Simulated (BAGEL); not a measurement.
# B3LYP/6-31G(d) (density fitting with cc-pvqz-jkfit, spherical functions) run of C2H6O (dimethyl ether)

Aim: the energy change on altering one bond length of C2H6O (dimethyl ether) at B3LYP/6-31G* (density fitting with cc-pvqz-jkfit, spherical functions), from 2 runs. 

Program for the calculation: BAGEL 1.2.2.

**Measured values to compare with.**

From NIST CCCBDB, for the gas: dipole moment 1.3 D.

How close the calculation comes is told below.

### 1 The structure to begin with

The species is C2H6O (9 atoms), meant as a singlet with charge 0. SMILES: `COC`. Geometry: relaxed at PBE0-D4/def2-TZVP.

Bond lengths: C1–O2 1.399 Å, O2–C3 1.399 Å, C1–H4 1.100 Å, C1–H5 1.090 Å, C1–H6 1.100 Å, C3–H7 1.100 Å, C3–H8 1.090 Å, C3–H9 1.100 Å. Some angles: C1–O2–C3 112.1°, O2–C1–H4 111.6°, O2–C1–H5 107.7°, O2–C1–H6 111.6°, O2–C3–H7 111.6°, O2–C3–H8 107.7°, O2–C3–H9 111.6°, H4–C1–H5 108.9°, H4–C1–H6 108.2°, H5–C1–H6 108.9°.

### 2 The energy at B3LYP/6-31G(d) (density fitting with cc-pvqz-jkfit, spherical functions)

The input, input.json:

```json
{ "bagel": [

{
  "title": "molecule",
  "basis": "6-31gs.json",
  "df_basis": "cc-pvqz-jkfit",
  "angstrom": true,
  "geometry": [
    { "atom": "C", "xyz": [      -0.413190,       0.872670,      -0.645330 ] },
    { "atom": "O", "xyz": [       0.563380,      -0.127830,      -0.595980 ] },
    { "atom": "C", "xyz": [       0.479050,      -0.887610,       0.575660 ] },
    { "atom": "H", "xyz": [      -1.427650,       0.449000,      -0.618190 ] },
    { "atom": "H", "xyz": [      -0.283130,       1.417120,      -1.580990 ] },
    { "atom": "H", "xyz": [      -0.312930,       1.577090,       0.193180 ] },
    { "atom": "H", "xyz": [      -0.493490,      -1.394000,       0.659910 ] },
    { "atom": "H", "xyz": [       1.266920,      -1.640470,       0.540090 ] },
    { "atom": "H", "xyz": [       0.621040,      -0.265980,       1.471640 ] }
  ]
},

{
  "title": "ks",
  "xc_func": "b3lyp"
},

{
  "title": "print",
  "file": "orbitals.molden",
  "orbitals": true
}

]}
```

The basis set 6-31G* is read from a file made from the Basis Set Exchange's data (not shown).

Command:

```sh
$ BAGEL_NUM_THREADS=1 BAGEL input.json > input.out
```

The program printed:

```text
* using 1 threads per process

  ===============================================================
  ===============================================================

  *** Geometry ***

  { "atom" : "C", "xyz" : [     -0.780816,      1.649107,     -1.219497 ] },
  { "atom" : "O", "xyz" : [      1.064634,     -0.241564,     -1.126239 ] },
  { "atom" : "C", "xyz" : [      0.905273,     -1.677340,      1.087840 ] },
  { "atom" : "H", "xyz" : [     -2.697868,      0.848487,     -1.168210 ] },
  { "atom" : "H", "xyz" : [     -0.535038,      2.677969,     -2.987638 ] },
  { "atom" : "H", "xyz" : [     -0.591352,      2.980268,      0.365057 ] },
  { "atom" : "H", "xyz" : [     -0.932561,     -2.634278,      1.247049 ] },
  { "atom" : "H", "xyz" : [      2.394132,     -3.100039,      1.020622 ] },
  { "atom" : "H", "xyz" : [      1.173596,     -0.502629,      2.780997 ] },

  Number of auxiliary basis functions:      624

  Since a DF basis is specified, we compute 2- and 3-index integrals:
    o Being stored without compression. Storage requirement is 0.015 GB

  Number of basis functions:       54
  Number of electrons      :       26

    * METHOD: MOLECULE                             0.34

  *** Kohn-Sham DFT ***

    * Removing 15962 points whose weight is below 1.00e-10
    * Grid points: 118192

  === Nuclear Repulsion ===
    84.3554966651

       - DIIS with orbital gradients will be used.

  === KS iteration (b3lyp / 6-31gs.json) ===
      0       -132.18336456          0.20794727           0.22
      1       -130.57066685          0.14295253           0.21
      2       -126.99054253          0.33478478           0.21
      3       -142.50568571          0.24535785           0.21
      4       -145.06557791          0.23413724           0.21
      5       -145.03872404          0.23372663           0.21
      6       -145.67485185          0.22713142           0.21
      7       -137.78944975          0.17213845           0.22
      8       -154.67112272          0.04218973           0.21
      9       -154.97065133          0.01536651           0.21
     10       -155.01462946          0.00636549           0.22
     11       -155.02198527          0.00102379           0.22
     12       -155.02220901          0.00058435           0.22
     13       -155.02227227          0.00005024           0.22
     14       -155.02227264          0.00001208           0.21
     15       -155.02227266          0.00000507           0.21
     16       -155.02227267          0.00000107           0.21
     17       -155.02227267          0.00000030           0.21
     18       -155.02227267          0.00000020           0.21
     19       -155.02227267          0.00000003           0.22
     20       -155.02227267          0.00000000           0.22
    * SCF iteration converged.

    * Permanent dipole moment:
           (    0.330629,    -0.075017,    -0.349756) a.u.

    * METHOD: KS                                   5.02

    * METHOD: PRINT                                0.01

  ===============================================================
```

It took 5.7 s on 1 thread of Arm Neoverse V1, shared host; peak memory 0.31 GiB.

### 3 The distorted shape

The input, calc.json:

```json
{ "bagel": [

{
  "title": "molecule",
  "basis": "6-31gs.json",
  "df_basis": "cc-pvqz-jkfit",
  "angstrom": "true",
  "geometry": [
    { "atom": "C", "xyz": [      -0.493400,       0.309118,      -1.316157 ] },
    { "atom": "O", "xyz": [       0.483170,      -0.691382,      -1.266807 ] },
    { "atom": "C", "xyz": [       0.398840,      -1.451162,      -0.095167 ] },
    { "atom": "H", "xyz": [      -1.507860,      -0.114552,      -1.289017 ] },
    { "atom": "H", "xyz": [      -0.363340,       0.853568,      -2.251817 ] },
    { "atom": "H", "xyz": [      -0.312930,       1.577090,       0.193180 ] },
    { "atom": "H", "xyz": [      -0.573700,      -1.957552,      -0.010917 ] },
    { "atom": "H", "xyz": [       1.186710,      -2.204022,      -0.130737 ] },
    { "atom": "H", "xyz": [       0.540830,      -0.829532,       0.800813 ] }
  ]
},

{ "title": "ks", "xc_func": "b3lyp" },

{ "title": "print", "file": "orbitals.molden", "orbitals": "true" }

]}
```

The basis set 6-31G* is read from a file made from the Basis Set Exchange's data (not shown).

Command:

```sh
$ BAGEL_NUM_THREADS=1 BAGEL calc.json > calc.out
```

The program printed:

```text
* using 1 threads per process

  ===============================================================
  ===============================================================

  *** Geometry ***

  { "atom" : "C", "xyz" : [     -0.932391,      0.584148,     -2.487176 ] },
  { "atom" : "O", "xyz" : [      0.913059,     -1.306523,     -2.393918 ] },
  { "atom" : "C", "xyz" : [      0.753698,     -2.742299,     -0.179840 ] },
  { "atom" : "H", "xyz" : [     -2.849442,     -0.216472,     -2.435889 ] },
  { "atom" : "H", "xyz" : [     -0.686613,      1.613010,     -4.255317 ] },
  { "atom" : "H", "xyz" : [     -0.591352,      2.980268,      0.365057 ] },
  { "atom" : "H", "xyz" : [     -1.084136,     -3.699237,     -0.020630 ] },
  { "atom" : "H", "xyz" : [      2.242557,     -4.164998,     -0.247057 ] },
  { "atom" : "H", "xyz" : [      1.022021,     -1.567588,      1.513317 ] },

  Number of auxiliary basis functions:      624

  Since a DF basis is specified, we compute 2- and 3-index integrals:
    o Being stored without compression. Storage requirement is 0.015 GB

  Number of basis functions:       54
  Number of electrons      :       26

    * METHOD: MOLECULE                             0.35

  *** Kohn-Sham DFT ***

    * Removing 15010 points whose weight is below 1.00e-10
    * Grid points: 119144

  === Nuclear Repulsion ===
    82.0994498940

       - DIIS with orbital gradients will be used.

  === KS iteration (b3lyp / 6-31gs.json) ===
      0       -131.86308358          0.20576723           0.22
      1       -130.16759920          0.13628657           0.21
      2       -126.80319549          0.32344419           0.21
      3       -141.47436273          0.23950944           0.21
      4       -143.90852523          0.22989794           0.21
      5       -143.93214787          0.22953902           0.21
      6       -143.93051028          0.22825047           0.21
      7       -135.06069667          0.18016916           0.21
      8       -147.75869075          0.14551328           0.21
      9       -153.74695702          0.07284680           0.21
     10       -154.70985634          0.03075969           0.21
     11       -154.73857148          0.03027920           0.21
     12       -154.87335382          0.01195927           0.21
     13       -154.89781703          0.00604225           0.21
     14       -154.90917728          0.00109189           0.21
     15       -154.90951417          0.00011517           0.21
     16       -154.90951820          0.00002231           0.21
     17       -154.90951833          0.00000383           0.21
     18       -154.90951834          0.00000190           0.21
     19       -154.90951834          0.00000051           0.21
     20       -154.90951834          0.00000031           0.21
     21       -154.90951834          0.00000006           0.21
     22       -154.90951834          0.00000003           0.21
     23       -154.90951834          0.00000000           0.21
    * SCF iteration converged.

    * Permanent dipole moment:
           (    0.295159,     0.504062,     0.028789) a.u.

    * METHOD: KS                                   5.58

    * METHOD: PRINT                                0.01

  ===============================================================
```

Run time: 6.3 s. Hardware: 1 thread of Arm Neoverse V1, shared host; peak memory 0.31 GiB.

### 4 Outcome

At B3LYP/6-31G* (density fitting with cc-pvqz-jkfit, spherical functions):

| quantity | value |
| --- | --- |
| first shape: total energy | -155.02227 Eh |
| first shape: dipole moment | 1.24 D |
| first shape: HOMO energy | -6.84 eV |
| first shape: LUMO energy | 2.54 eV |
| first shape: HOMO–LUMO gap | 9.38 eV |
| distorted shape: total energy | -154.90952 Eh |
| distorted shape: dipole moment | 1.49 D |
| distorted shape: HOMO energy | -6.70 eV |
| distorted shape: LUMO energy | -1.27 eV |
| distorted shape: HOMO–LUMO gap | 5.43 eV |
| energy change with the C1–H6 bond stretched from 1.100 to 1.980 Å | 3.068 eV |

What this shows: With the C1–H6 bond stretched from 1.100 to 1.980 Å the energy rises by 3.07 eV (296 kJ/mol). The first shape isn't relaxed at this level, so the change isn't measured from a minimum. A restricted reference can't describe the breaking bond well at this length. Experiment gives 1.30 D for the dipole moment (NIST CCCBDB), so the computed value is 0.06 D (5 %) too low.
